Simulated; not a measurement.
### Question
FeSi in space group P2_13 (No. 198; Fe on 4a, Si on 4a) is relaxed with r²SCAN (plane waves, PAW). What lattice parameters of the conventional cell result?

### Answer
a = 4.431 Å.

These are the values of the symmetrised cell.

### Question
Give the free coordinates with the occupied sites.

### Answer
In one choice of origin and axes:

| atom | site | symmetry | x | y | z |
|---|---|---|---|---|---|
| Fe | 4a | .3. | 0.1390 | 0.1390 | 0.1390 |
| Si | 4a | .3. | 0.8449 | 0.8449 | 0.8449 |

### Question
Is it a metal or does it have a gap at this level?

### Answer
No gap at this level.

Measured, for comparison: gap (eV) 0.05 [indirect, transport; temperature not stated; as given in Jan M Tomczak, Journal of Physics Condensed Matter (2018), arXiv:1802.07220] against 0.00. The calculation is for a static lattice.

The cell was relaxed with r²SCAN under the symmetry of its start. Magnetic state: ferromagnetic, chosen from 2 collinear starts compared on coarse meshes (ties went to the first, and starts can fall back to one state), not a proven ground state. Other orbital occupations within this spin state were not tried.

Potentials: the later of the program's two PAW sets.
